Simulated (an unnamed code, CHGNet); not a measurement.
**How well does each level of theory give the enthalpy of formation of rock-salt NbC?**

Reference value: -0.733 ± 0.01 eV/atom (measured, 298 K, copied from a table, unchecked, not corrected to a static lattice; as tabulated in Wang et al. (2021), doi:10.1038/s41598-021-94550-5).

Q: What do CHGNet 0.3.0, LDA, PBE, PBEsol, revPBE, RPBE, PBE-D3(BJ), PBE-D4, PBEsol-D3(BJ), rVV10, HSE06, PBE0 give, and how far is each from the reference?

A: 
| level (code) | value (eV/atom) | difference (eV/atom) |
|---|---|---|
| CHGNet 0.3.0 | -0.517 | +0.216 |
| LDA (unnamed code) | -0.628 | +0.105 |
| PBE (unnamed code) | -0.544 | +0.189 |
| PBEsol (unnamed code) | -0.620 | +0.113 |
| revPBE (unnamed code) | -0.514 | +0.219 |
| RPBE (unnamed code) | -0.505 | +0.228 |
| PBE-D3(BJ) (unnamed code) | -0.590 | +0.143 |
| PBE-D4 (unnamed code) | -0.631 | +0.102 |
| PBEsol-D3(BJ) (unnamed code) | -0.644 | +0.089 |
| rVV10 (unnamed code) | -0.477 | +0.256 |
| HSE06 (unnamed code) | -0.676 | +0.057 |
| PBE0 (unnamed code) | -0.682 | +0.051 |

Once the reference is moved by up to 0.100 eV/atom (a margin picked here for doubts on the reference and the settings, and for temperature and zero-point motion) and values within 0.010 eV/atom count as equal, the nearest can be PBE0 (+0.051 eV/atom), HSE06 (+0.057 eV/atom), PBEsol-D3(BJ) (+0.089 eV/atom), PBE-D4 (+0.102 eV/atom) or LDA (+0.105 eV/atom). Of all the levels in the table, rVV10 (+0.256 eV/atom) misses by most.

The reference isn't brought to a static lattice, while the calculations are for one, so the differences are not the levels' errors alone.  HSE06, PBE0: the run has no spin polarisation, so it can have missed a magnetic state. Each level is taken at its own relaxed cell. Cutoffs and k meshes differ between the levels. The unnamed code's density-functional and Hartree–Fock values are scalar-relativistic unless marked +SOC, with PAW data made under PBE.

Machine-learned potentials (CHGNet 0.3.0) are trained on DFT data: a solid inside that data is no test of them.

Differences are worked out from the printed values.

The unnamed code is a first-principles code.
